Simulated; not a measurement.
# NH₄ (doublet): correlated methods under varied settings at distance N1–H4 along a hydrogen transfer = 1.230 Å

Aim: run NH₄ (doublet) at one geometry under a spread of methods and options, and see what each costs and gives.

The runs use an electronic-structure code, Gaussian basis; the settings change from run to run.

5 further runs of the same task are left out: 5 that didn't finish.

### 1 The geometry

The geometry derives from fragments relaxed apart (PBE0/def2-TZVP) and kept rigid, so it is no stationary point. A hydrogen atom is moved between rigid fragments.

5 atoms, charge 0, spin multiplicity 2.

Atoms are counted from 1 here; the program's logs count them from 0.

Bond lengths: N1–H2 1.012 Å, N1–H3 1.012 Å, N1–H4 1.230 Å. Angles: H2–N1–H3 107.1°, H2–N1–H4 107.1°, H3–N1–H4 107.1°.

### 2 BCCD on ROHF/6-31++G**

in.yaml

```yaml
crystal:
  periodic: [false, false, false]
  atoms:
    - {symbol: N, position_ang: [-0.162013, -0.031601, -0.049186]}
    - {symbol: H, position_ang: [-0.459293, 0.936233, -0.049186]}
    - {symbol: H, position_ang: [-0.459292, -0.433900, 0.831073]}
    - {symbol: H, position_ang: [1.067987, -0.031600, -0.049187]}
    - {symbol: H, position_ang: [2.101987, -0.031600, -0.049187]}
basis:
  gaussian: {orbitals: "6-31++G**", fitting: {mean_field: def2-universal-jkfit}}
magnetization: {spin_polarized: false, initial_magnetization: 1}
correlation: {method: bccd, electrons: all}
```

Run with:

```sh
$ dft run in.yaml --threads 1 --pin off --events-out ev --progress --plain --max-ram 2393MiB
```

What it wrote:

```text
Functional definition: HF
  name "HF"
  cite "Fock, Z. Phys. 61, 126 (1930) doi:10.1007/BF01340294"
  parent pbe
  exchange = exact_x
  correlation = 0
149 factors; integrals over basis functions are off by at most 3.6e-1 eV
mean field evaluation 1: about -1539.2728 eV, gradient 2.8e1 eV
mean field evaluation 2: about -1540.1525 eV, gradient 2.1e1 eV
mean field evaluation 4: about -1541.4053 eV, gradient 7.9e-1 eV
mean field evaluation 8: about -1541.4520 eV, gradient 2.6e-4 eV
mean field evaluation 16: about -1541.4518 eV, gradient 1.5e-1 eV
mean field evaluation 32: about -1541.0853 eV, gradient 5.1e0 eV
mean field -1541.45204685 eV, -56.6473178881 hartree, gradient 2.6e-6 eV, S^2 0.750000; 2 other end points of the search recorded, 0 dependent functions left out
reference -1541.45204685 eV, -56.6473178881 hartree; 6, 5 occupied and 37, 38 virtual orbitals, 149 factors
second order -5.71089726 eV of doubles, -0.12125603 eV of singles
cycle   1  -6.08866680 eV  change   -2.5e-1 eV  update   5.6e-2
cycle   2  -6.25586993 eV  change   -1.7e-1 eV  update   2.5e-2
cycle   3  -6.30408706 eV  change   -4.8e-2 eV  update   1.6e-2
cycle   4  -6.30169175 eV  change    2.4e-3 eV  update   9.9e-3
cycle   5  -6.30426413 eV  change   -2.6e-3 eV  update   5.8e-3
cycle   6  -6.30258000 eV  change    1.7e-3 eV  update   3.0e-3
cycle   7  -6.30344468 eV  change   -8.6e-4 eV  update   1.5e-3
cycle   8  -6.30344085 eV  change    3.8e-6 eV  update   7.5e-4
cycle   9  -6.30330305 eV  change    1.4e-4 eV  update   2.3e-4
cycle  10  -6.30331633 eV  change   -1.3e-5 eV  update   7.4e-5
cycle  11  -6.30336042 eV  change   -4.4e-5 eV  update   2.6e-5
cycle  12  -6.30335445 eV  change    6.0e-6 eV  update   1.0e-5
Total energy: -1547.75540130 eV, -56.8789618916 hartree
```

Wall time 1.1 s (1 thread of AMD EPYC 7R43, shared host).

From the report: correlation -6.3034 eV; largest double amplitude 0.04.

### 3 CCSD on UHF/6-31G

in.yaml: that of step 2 with these lines changed.

```diff
@@ -9,4 +9,5 @@
 basis:
-  gaussian: {orbitals: "6-31++G**", fitting: {mean_field: def2-universal-jkfit}}
-magnetization: {spin_polarized: false, initial_magnetization: 1}
-correlation: {method: bccd, electrons: all}
+  gaussian: {orbitals: 6-31G}
+magnetization: {spin_polarized: true, initial_magnetization: 1}
+correlation: {method: ccsd, electrons: outside_noble_gas, diis_vectors: 12}
+scf: {omitted_lower_state_checks: [cluster_reference]}
```

The command is unchanged.

What it wrote (excerpt; [...] marks lines left out):

```text
Functional definition: HF
  name "HF"
  cite "Fock, Z. Phys. 61, 126 (1930) doi:10.1007/BF01340294"
  parent pbe
[...]
260 factors; integrals over basis functions are off by at most 5.7e-4 eV
[...]
mean field -1540.69982596 eV, -56.6196742800 hartree, gradient 4.9e-6 eV, S^2 0.796629; 0 other end points of the search recorded, 0 dependent functions left out
1 core orbitals not correlated: weight in the atoms' cores, before any rotation towards them, 1.000 or more for the frozen orbitals, at most 0.000 for the correlated occupied ones
reference -1540.69982596 eV, -56.6196742800 hartree; 5, 4 occupied and 11, 12 virtual orbitals, 260 factors
second order -3.23744764 eV of doubles, -0.00000000 eV of singles
cycle   1  -3.49996548 eV  change   -2.6e-1 eV  update   5.3e-2
[...]
cycle  11  -3.75287338 eV  change    1.1e-6 eV  update   9.5e-6
Total energy: -1544.45269934 eV, -56.7575898331 hartree
Checks for a lower state left out: cluster_reference
```

Run time: 0.36 s. Hardware: 1 thread of AMD EPYC 7R43, shared host.

From the report: ⟨S²⟩ of the determinant 0.797 (pure doublet: 0.75); correlation -3.7529 eV; T1 0.018; largest double amplitude 0.06.

### 4 NEVPT2(3,4)/6-31G

in.yaml: that of step 3 with these lines changed.

```diff
@@ -10,4 +10,4 @@
   gaussian: {orbitals: 6-31G}
-magnetization: {spin_polarized: true, initial_magnetization: 1}
-correlation: {method: ccsd, electrons: outside_noble_gas, diis_vectors: 12}
-scf: {omitted_lower_state_checks: [cluster_reference]}
+magnetization: {spin_polarized: false, initial_magnetization: 1}
+correlation: {method: sc_nevpt2, electrons: outside_noble_gas, active_space: {window: {electrons: 3, orbitals: 4}}}
+output: {forces: true}
```

The command is unchanged.

What it wrote (excerpt; [...] marks lines left out):

```text
Functional definition: HF
  name "HF"
  cite "Fock, Z. Phys. 61, 126 (1930) doi:10.1007/BF01340294"
  parent pbe
[...]
260 factors; integrals over basis functions are off by at most 5.7e-4 eV
[...]
mean field -1540.39397025 eV, -56.6084342901 hartree, gradient 9.8e-7 eV, S^2 0.750000; 1 other end points of the search recorded, 0 dependent functions left out
reference -1540.39397025 eV, -56.6084342901 hartree; 6, 5 occupied and 11, 12 virtual orbitals, 260 factors
state -1541.36698054 eV, -56.6441917587 hartree
state -1541.36698054 eV, -56.6441917587 hartree; corrected -1544.16545560 eV, -56.7470338205 hartree
[...]
Total energy: -1544.16545560 eV, -56.7470338205 hartree
Atom 0 at    -0.162013    -0.031601    -0.049186 Å, force     1.441741    -0.237766    -0.370087 eV/Å
Atom 1 at    -0.459293     0.936233    -0.049186 Å, force     0.039852     0.712377    -0.207082 eV/Å
Atom 2 at    -0.459292    -0.433900     0.831073 Å, force     0.039853    -0.484458     0.561840 eV/Å
Atom 3 at     1.067987    -0.031600    -0.049187 Å, force    -1.844606    -0.065762    -0.102357 eV/Å
Atom 4 at     2.101987    -0.031600    -0.049187 Å, force     0.323160     0.075610     0.117687 eV/Å
Dipole moment:     0.011195     0.237104     0.369054 e Å
```

Run time: 0.45 s. Hardware: 1 thread of AMD EPYC 7R43, shared host.

From the report: 24 determinants; active occupations 1.96, 1.00, 0.04, 0.00.

### 5 All runs side by side

Where basis and cores are those of an earlier FCI/6-31G run (-1544.5244 eV), and the state is the same kind, the miss against it is given.

```
                 level         correlated  functions  energy (eV)  from FCI (meV)    time
BCCD on ROHF/6-31++G**                all         43   -1547.7554                   1.1 s
     CCSD on UHF/6-31G  outside noble gas         17   -1544.4527            71.7  0.36 s
     NEVPT2(3,4)/6-31G  outside noble gas         17   -1544.1655           358.9  0.45 s
```

### 6 Results

| quantity | value |
| --- | --- |
| runs | 3 |
| quickest | CCSD on UHF/6-31G, 0.36 s |
| slowest | BCCD on ROHF/6-31++G**, 1.1 s |

**Reading.** Total energies in different bases, with other cores or another treatment of relativity can't be set against each other. BCCD on ROHF/6-31++G** took 3 times as long as CCSD on UHF/6-31G; the jobs differ in more than the method. Among the correlated runs with a miss given, it spans +72 to +359 meV.
